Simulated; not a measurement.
**C₄H₁₁P: a short trajectory**

What does C₄H₁₁P do in its first 20 fs with a Langevin thermostat, with the temperature set to 1500 K?

Method: revPBE/def2-SVP with D3(BJ) dispersion; program: unnamed code, Gaussian basis.

## (1) The relaxed structure

The structure was relaxed beforehand with PBE0-D4 in a triple-zeta def2 set.

16 atoms, charge 0, spin multiplicity 1.

Atoms are counted from 1 here; the program's logs count them from 0.

Bond lengths: C1–C2 1.521 Å, C1–H6 1.093 Å, C1–H7 1.093 Å, C1–H8 1.093 Å, C2–P3 1.847 Å, C2–H9 1.097 Å, C2–H10 1.095 Å, P3–C4 1.839 Å, P3–C5 1.840 Å, C4–H11 1.092 Å, C4–H12 1.092 Å, C4–H13 1.094 Å, C5–H14 1.095 Å, C5–H15 1.092 Å, C5–H16 1.092 Å. Angles: C2–C1–H6 111.2°, C2–C1–H7 111.5°, C2–C1–H8 111.1°, H6–C1–H7 107.4°, H6–C1–H8 107.9°, H7–C1–H8 107.6°, C1–C2–P3 112.9°, C1–C2–H9 110.8°, C1–C2–H10 109.9°, P3–C2–H9 109.6°, P3–C2–H10 106.4°, H9–C2–H10 106.9°, C2–P3–C4 99.1°, C2–P3–C5 100.0°, C4–P3–C5 99.2°, P3–C4–H11 109.5°, P3–C4–H12 109.5°, P3–C4–H13 112.3° and more.

## (2) The run

The input, in.yaml:

```yaml
crystal:
  periodic: [false, false, false]
  atoms:
    - {symbol: C, position_ang: [0.728526, 1.227099, -1.681177]}
    - {symbol: C, position_ang: [0.756128, -0.046019, -0.849971]}
    - {symbol: P, position_ang: [-0.887069, -0.461774, -0.115864]}
    - {symbol: C, position_ang: [-0.391464, -1.910890, 0.901986]}
    - {symbol: C, position_ang: [-0.976344, 0.812208, 1.208533]}
    - {symbol: H, position_ang: [1.695951, 1.411184, -2.154690]}
    - {symbol: H, position_ang: [0.494253, 2.100743, -1.068120]}
    - {symbol: H, position_ang: [-0.025213, 1.166185, -2.470047]}
    - {symbol: H, position_ang: [1.507751, 0.024657, -0.054535]}
    - {symbol: H, position_ang: [1.037791, -0.896714, -1.479378]}
    - {symbol: H, position_ang: [-1.227241, -2.214730, 1.535843]}
    - {symbol: H, position_ang: [-0.149905, -2.751184, 0.247471]}
    - {symbol: H, position_ang: [0.473597, -1.696777, 1.537072]}
    - {symbol: H, position_ang: [-0.063020, 0.848904, 1.810683]}
    - {symbol: H, position_ang: [-1.822019, 0.591369, 1.863463]}
    - {symbol: H, position_ang: [-1.151720, 1.795738, 0.768730]}
basis:
  gaussian: {orbitals: def2-SVP}
magnetization: {spin_polarized: true, initial_magnetization: 0}
hamiltonian: {xc: {name: revPBE}, dispersion: d3bj}
md: {timestep: 1 fs, n_steps: 20, ensemble: nvt_langevin, temperature: 1500, initial_velocities: maxwell_boltzmann, friction: 0.01, seed: 18}
```

The run is started by

```console
$ dft run in.yaml --threads 4 --pin off --events-out ev --progress --plain --max-ram 11315MiB
```

What it wrote, cut to the lines that bear on the results:

```text
Functional definition: revPBE
  name "revPBE"
  cite "Zhang & Yang, Phys. Rev. Lett. 80, 890 (1998) doi:10.1103/PhysRevLett.80.890"
  cite "Perdew, Burke & Ernzerhof, Phys. Rev. Lett. 77, 3865 (1996) doi:10.1103/PhysRevLett.77.3865"
[...]
1477 factors; their error is unknown
[...]
mean field -13607.37542392 eV, -500.0618234189 hartree, gradient 1.0e-5 eV, S^2 0.000000; 0 other end points of the search recorded, 0 dependent functions left out
[...]
reference -13607.37547011 eV, -500.0618251163 hartree; 25, 25 occupied and 104, 104 virtual orbitals, 1477 factors
md step     0: t =     0.00 fs  T =  1406.2 K  F+E_penalty+E_count = -13608.31795549 eV  E_kin = 2.908350 eV  (32 SCF iters)
[...]
md step     5: t =     5.00 fs  T =   564.1 K  F+E_penalty+E_count = -13607.07166399 eV  E_kin = 1.166585 eV  (32 SCF iters, 3 dispersion substeps)
[...]
md step    10: t =    10.00 fs  T =   593.5 K  F+E_penalty+E_count = -13607.13882186 eV  E_kin = 1.227447 eV  (32 SCF iters, 3 dispersion substeps)
[...]
md step    15: t =    15.00 fs  T =   694.0 K  F+E_penalty+E_count = -13607.25085449 eV  E_kin = 1.435262 eV  (33 SCF iters, 3 dispersion substeps)
[...]
md step    19: t =    19.00 fs  T =   684.5 K  F+E_penalty+E_count = -13607.05432140 eV  E_kin = 1.415600 eV  (35 SCF iters, 3 dispersion substeps)
[...]
Total energy: -13606.99405482 eV, -500.0478083627 hartree
Atom 0 at     0.746007     1.280786    -1.829262 Å, force    -0.591157     0.028856    -1.985975 eV/Å
Atom 1 at     0.866529    -0.015124    -0.809964 Å, force    -3.763014     1.681703    -3.845161 eV/Å
Atom 2 at    -0.937393    -0.471728    -0.187338 Å, force     1.590019     0.083480     1.698093 eV/Å
Atom 3 at    -0.401885    -1.855408     1.118131 Å, force    -0.472286    -0.599503    -1.540352 eV/Å
Atom 4 at    -1.001079     0.898931     1.247139 Å, force     0.616912     0.361472    -1.300544 eV/Å
Atom 5 at     1.724945     1.539039    -2.374611 Å, force    -0.473835    -0.364496     1.087201 eV/Å
Atom 6 at     0.321710     2.332823    -1.479233 Å, force     0.550372    -2.112660    -0.031746 eV/Å
Atom 7 at     0.142769     0.972881    -2.765074 Å, force     0.129166     0.409487     1.107880 eV/Å
Atom 8 at     1.388230     0.509731    -0.138069 Å, force     2.708526     1.235448     4.116001 eV/Å
Atom 9 at     1.444622    -0.741179    -1.367039 Å, force     0.166768    -0.885735    -0.059049 eV/Å
Atom 10 at    -1.255535    -2.031467     1.827512 Å, force     0.557324     0.050930    -0.247819 eV/Å
Atom 11 at    -0.081393    -2.828370     0.619654 Å, force    -0.778291     0.615616     0.108001 eV/Å
Atom 12 at     0.529962    -1.561872     1.594739 Å, force     0.322776     0.588948     0.725656 eV/Å
Atom 13 at    -0.301030     0.616910     2.045780 Å, force     0.338959    -0.084508     0.111753 eV/Å
Atom 14 at    -1.984513     0.981809     1.716648 Å, force    -0.622842    -0.106779    -0.058733 eV/Å
Atom 15 at    -0.708540     1.934860     0.872210 Å, force    -0.279396    -0.902259     0.114793 eV/Å
Dipole moment:     0.194672     0.034587     0.139161 e Å
```

Run time: 45 s. Hardware: 4 threads of Arm Neoverse V2, shared host; peak memory 0.69 GiB.

## (3) The trajectory

Step by step, with energies from the first frame:

| time (fs) | T (K) | potential (meV) | C2–H9 (Å) |
| --- | --- | --- | --- |
| 0.0 | 1406 | 0.0 | 1.097 |
| 1.0 | 1237 | 194.3 | 1.171 |
| 2.0 | 984 | 601.3 | 1.230 |
| 3.0 | 811 | 935.6 | 1.261 |
| 4.0 | 652 | 1138.7 | 1.256 |
| 5.0 | 564 | 1246.3 | 1.222 |
| 6.0 | 587 | 1293.9 | 1.171 |
| 7.0 | 554 | 1323.9 | 1.105 |
| 8.0 | 449 | 1397.7 | 1.045 |
| 9.0 | 440 | 1387.7 | 1.021 |
| 10.0 | 593 | 1179.1 | 1.042 |
| 11.0 | 720 | 943.4 | 1.099 |
| 12.0 | 721 | 873.7 | 1.164 |
| 13.0 | 699 | 913.0 | 1.213 |
| 14.0 | 717 | 993.9 | 1.237 |
| 15.0 | 694 | 1067.1 | 1.235 |
| 16.0 | 698 | 1106.7 | 1.206 |
| 17.0 | 718 | 1108.7 | 1.151 |
| 18.0 | 731 | 1127.1 | 1.079 |
| 19.0 | 684 | 1263.6 | 1.016 |
| 20.0 | 721 | 1323.9 | 1.000 |

Positions (Å) and forces (eV/Å) at 20.0 fs:

```xyz
16

C     0.746    1.281   -1.829   -0.591    0.029   -1.986
C     0.867   -0.015   -0.810   -3.763    1.682   -3.845
P    -0.937   -0.472   -0.187    1.590    0.083    1.698
C    -0.402   -1.855    1.118   -0.472   -0.600   -1.540
C    -1.001    0.899    1.247    0.617    0.361   -1.301
H     1.725    1.539   -2.375   -0.474   -0.364    1.087
H     0.322    2.333   -1.479    0.550   -2.113   -0.032
H     0.143    0.973   -2.765    0.129    0.409    1.108
H     1.388    0.510   -0.138    2.709    1.235    4.116
H     1.445   -0.741   -1.367    0.167   -0.886   -0.059
H    -1.256   -2.031    1.828    0.557    0.051   -0.248
H    -0.081   -2.828    0.620   -0.778    0.616    0.108
H     0.530   -1.562    1.595    0.323    0.589    0.726
H    -0.301    0.617    2.046    0.339   -0.085    0.112
H    -1.985    0.982    1.717   -0.623   -0.107   -0.059
H    -0.709    1.935    0.872   -0.279   -0.902    0.115
```

## (4) What came out

| quantity | value |
| --- | --- |
| length | 20 steps of 1.0 fs |
| temperature, first and last frame | 1406, 721 K |
| temperature, second half | mean 700 K, from 593 to 731 K |
| swing of the potential | 1398 meV |
| range of C2–H9 | 1.000 to 1.261 Å |

In words: From 1406 K at the start the temperature swings between 440 and 1406 K: with 16 atoms it has no steady value yet; starting near a minimum, about half of the kinetic energy flows into the potential. C2–H9 swings most, by 0.26 Å; no bond breaks. A run of 20 fs gives no averages.
